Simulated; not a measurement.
# SiH3(NHEt) (C2H9NSi): trial inputs and their diagnosis

Aim: try 2 inputs for SiH3(NHEt) (C2H9NSi) as typed, read how each ends, and find what has to change.

Method: the settings change from run to run; program: unnamed code, Gaussian basis.

## 1. The relaxed structure

An earlier PBE-D4/def2-SVP relaxation fixed the geometry.

13 atoms, charge 0, spin multiplicity 1.

Atoms are counted from 1 here; the program's logs count them from 0.

Bond lengths: Si1–H2 1.504 Å, Si1–H3 1.516 Å, Si1–H4 1.507 Å, Si1–N5 1.745 Å, N5–C6 1.457 Å, N5–H8 1.024 Å, C6–C7 1.533 Å, C6–H9 1.114 Å, C6–H10 1.113 Å, C7–H11 1.110 Å, C7–H12 1.110 Å, C7–H13 1.110 Å. Angles: H2–Si1–H3 107.4°, H2–Si1–H4 110.9°, H2–Si1–N5 106.9°, H3–Si1–H4 106.4°, H3–Si1–N5 116.9°, H4–Si1–N5 108.4°, Si1–N5–C6 124.2°, Si1–N5–H8 116.6°, C6–N5–H8 113.4°, N5–C6–C7 115.0°, N5–C6–H9 109.4°, N5–C6–H10 107.9°, C7–C6–H9 109.4°, C7–C6–H10 109.5°, H9–C6–H10 105.3°, C6–C7–H11 111.2°, C6–C7–H12 111.4°, C6–C7–H13 111.0° and more.

Coordinates:

```xyz
13

Si    0.4316    1.5274    1.1357
H     0.0710    1.9005    2.5477
H     1.9166    1.2213    1.1126
H     0.2217    2.6917    0.2028
N    -0.6473    0.2404    0.6612
C    -0.7138   -0.3195   -0.6827
C     0.2892   -1.4434   -0.9674
H    -0.9178   -0.4239    1.3919
H    -1.7470   -0.6882   -0.8787
H    -0.5555    0.5107   -1.4066
H     1.3335   -1.0915   -0.8381
H     0.1821   -1.8278   -2.0033
H     0.1356   -2.2978   -0.2750
```

## 2. Attempt 1

Input file in.yaml:

```yaml
crystal:
  periodic: [false, false, false]
  atoms:
    - {symbol: Si, position_ang: [0.431562, 1.527357, 1.135700]}
    - {symbol: H, position_ang: [0.071010, 1.900512, 2.547727]}
    - {symbol: H, position_ang: [1.916601, 1.221327, 1.112553]}
    - {symbol: H, position_ang: [0.221676, 2.691655, 0.202771]}
    - {symbol: N, position_ang: [-0.647294, 0.240447, 0.661221]}
    - {symbol: C, position_ang: [-0.713760, -0.319505, -0.682725]}
    - {symbol: C, position_ang: [0.289200, -1.443376, -0.967444]}
    - {symbol: H, position_ang: [-0.917809, -0.423888, 1.391910]}
    - {symbol: H, position_ang: [-1.747036, -0.688182, -0.878715]}
    - {symbol: H, position_ang: [-0.555458, 0.510688, -1.406611]}
    - {symbol: H, position_ang: [1.333524, -1.091456, -0.838060]}
    - {symbol: H, position_ang: [0.182148, -1.827804, -2.003305]}
    - {symbol: H, position_ang: [0.135637, -2.297786, -0.275033]}
basis:
  gaussian: {orbitals: 6-31G, fitting: {mean_field: def2-universal-jkfit}}
magnetization: {spin_polarized: true, initial_magnetization: 1}
hamiltonian: {xc: {name: BLYP}, dispersion: d3bj}
scf: {omitted_lower_state_checks: [starts]}
output: {forces: true}
```

Started as:

```sh
$ dft run in.yaml --threads 4 --pin off --events-out ev --progress --plain --max-ram 3916MiB
```

Output:

```text
Error: a molecule whose nuclei and cores have a total charge of 42 cannot have a net charge of 0 together with 1 unpaired electrons
```

It took 0.05 s on 4 threads of Arm Neoverse V2, shared host.

What is wrong: Refused before any calculation. The number of unpaired electrons doesn't fit the electron count. Fix: make charge and initial_magnetization agree: an even electron count takes an even number of unpaired electrons.

## 3. Attempt 2

Input file in.yaml:

```yaml
crystal:
  periodic: [false, false, false]
  atoms:
    - {symbol: Si, position_ang: [0.405378, 1.510204, 1.122884]}
    - {symbol: H, position_ang: [0.082274, 1.928994, 2.524168]}
    - {symbol: H, position_ang: [1.913074, 1.189425, 1.052972]}
    - {symbol: H, position_ang: [0.206185, 2.682713, 0.197857]}
    - {symbol: N, position_ang: [-0.616227, 0.220891, 0.679345]}
    - {symbol: C, position_ang: [-0.733677, -0.340029, -0.668344]}
    - {symbol: C, position_ang: [0.319874, -1.467892, -0.935900]}
    - {symbol: H, position_ang: [-0.926998, -0.413584, 1.379878]}
    - {symbol: H, position_ang: [-1.808595, -0.694061, -0.883032]}
    - {symbol: H, position_ang: [1.367347, -1.078372, -0.847938]}
    - {symbol: H, position_ang: [1.317347, -1.128372, -0.847938]}
    - {symbol: H, position_ang: [0.184084, -1.859981, -1.998795]}
    - {symbol: H, position_ang: [0.111219, -2.344730, -0.284671]}
basis:
  gaussian: {orbitals: STO-3G}
total_charge: -1
magnetization: {spin_polarized: true, initial_magnetization: 1}
hamiltonian: {xc: {name: PBEsol}, dispersion: d3bj}
scf: {omitted_lower_state_checks: [starts]}
```

The command is unchanged.

Output:

```text
Functional definition: PBEsol
  name "PBEsol"
  cite "Perdew et al., Phys. Rev. Lett. 100, 136406 (2008) doi:10.1103/PhysRevLett.100.136406"
  cite "Perdew, Burke & Ernzerhof, Phys. Rev. Lett. 77, 3865 (1996) doi:10.1103/PhysRevLett.77.3865"
  parent pbesol
  exchange = pbesol_x
  correlation = pbesol_c
these checks for a lower state are left out or cut short: starts
423 factors; integrals over basis functions are off by at most 4.4e-5 eV
mean field evaluation 1: about -11226.1510 eV, gradient 1.8e1 eV
mean field evaluation 2: about -11209.3089 eV, gradient 4.7e1 eV
mean field evaluation 4: about -11228.5090 eV, gradient 1.3e0 eV
mean field evaluation 8: about -11228.4473 eV, gradient 5.0e-2 eV
mean field -11228.44736782 eV, -412.6378298526 hartree, gradient 6.9e-5 eV, S^2 0.752515; 0 other end points of the search recorded, 0 dependent functions left out
reference -11228.44739182 eV, -412.6378307344 hartree; 22, 21 occupied and 11, 12 virtual orbitals, 423 factors
Total energy: -11228.54744222 eV, -412.6415075188 hartree
Checks for a lower state left out: starts
```

It took 0.55 s on 4 threads of Arm Neoverse V2, shared host.

Diagnosis: The run converged, but a converged run isn't a right one. One atom was put on top of another. The shortest distance is 0.07 Å (H10–H11), against 1.02 Å in the relaxed molecule. It also asks for charge -1 and multiplicity 2, another species or state than the molecule above. Its coordinates are also moved off the relaxed structure (shortest distance 0.07 Å, against 1.02 Å), and have to be restored too. Its energy is no property of the relaxed molecule. Fix: restore the atom's position, and set charge and spin to those of the species named.

## 4. Summary

| attempt | level | ended | cause | time |
| --- | --- | --- | --- | --- |
| 1 | BLYP/6-31G | refused | the number of unpaired electrons doesn't fit the electron count | 0.05 s |
| 2 | PBEsol/STO-3G | converged | one atom was put on top of another | 0.55 s |

In words: 1 refused, 1 converged. A refusal costs next to no computing time. The dangerous case is the input that converges on a wrong geometry, charge, spin, basis or grid: often only a look at the input shows it.
